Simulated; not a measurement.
## Data sheet: Cr (DFT)

Cr:
```cif
data_Cr
_chemical_formula_sum 'Cr1'
_space_group_name_H-M_alt 'P 1'
_space_group_IT_number 1
_cell_length_a 2.41476
_cell_length_b 2.41476
_cell_length_c 2.41476
_cell_angle_alpha 109.471
_cell_angle_beta 109.471
_cell_angle_gamma 109.471
loop_
_space_group_symop_operation_xyz
  'x, y, z'
loop_
_atom_site_label
_atom_site_type_symbol
_atom_site_fract_x
_atom_site_fract_y
_atom_site_fract_z
_atom_site_occupancy
Cr1 Cr 0.00000 0.00000 0.00000 1
```

Space group Im-3m (No. 229), bcc (W type); conventional cell a = b = c = 2.7883 Å, α = β = γ = 90.00°.

Method: LDA in a plane-wave PAW code. Geometry: relaxed at this level of theory. Other levels are named where they apply.

**Cell and energy**

* **Volume per atom**: 10.84 Å³
* **Density**: 7.97 g/cm³

**Electronic structure**

Electronic character: metallic (no gap)
Density of states at the Fermi level: 0.65 states/eV per atom (mean over ±0.08 eV)

**Magnetism**

Magnetic order: non-magnetic (starting moments vanished)

**Mechanics**

- Bulk modulus (Birch–Murnaghan fit) = 301 GPa
- Pressure derivative B′ = 4.2
- Elastic constants (relaxed ions, GPa) = C11 = 566, C12 = 168, C44 = 103
- Mechanical stability = stable (all eigenvalues of C positive)
- Hill bulk and shear moduli = 301 and 135 GPa
- Young's modulus = 352 GPa
- Poisson's ratio = 0.30
- Debye temperature from the elastic constants = 619 K

Measured values beside these (the calculation is for a static lattice, so differences also hold thermal and zero-point effects unless the basis says static lattice):

```tsv
quantity	measured	LDA	basis and source
a (Å)	2.877	2.788	static lattice; 0 K; corrected for temperature and zero-point phonon effects; as given in H. Levämäki, M. P. J. Punkkinen, K. Kokko et al., Physical Review B (2014), arXiv:1402.3671
B₀ (GPa)	194	301	static lattice; 0 K; corrected for temperature and zero-point phonon effects; sources disagree; as given in H. Levämäki, M. P. J. Punkkinen, K. Kokko et al., Physical Review B (2014), arXiv:1402.3671
C11 (GPa)	394	566	0 K or low temperature; 4 K; as given in Baptiste Bienvenu, Chu Chun Fu, Emmanuel Clouet, Acta Materialia (2020), arXiv:2105.09651
C12 (GPa)	88.0	168	0 K or low temperature; 4 K; as given in Baptiste Bienvenu, Chu Chun Fu, Emmanuel Clouet, Acta Materialia (2020), arXiv:2105.09651
C44 (GPa)	104	103	0 K or low temperature; 4 K; as given in Baptiste Bienvenu, Chu Chun Fu, Emmanuel Clouet, Acta Materialia (2020), arXiv:2105.09651
```

The cell was relaxed with LDA under the symmetry of its start. The workflow began spin-polarised and lost its moments. Textbook magnetic order: a spin-density-wave antiferromagnet. As this level gives no gap, shear constants depend on the k-mesh and smearing (Fermi–Dirac, 0.1 eV here).

Potentials: the later of the program's two PAW sets.
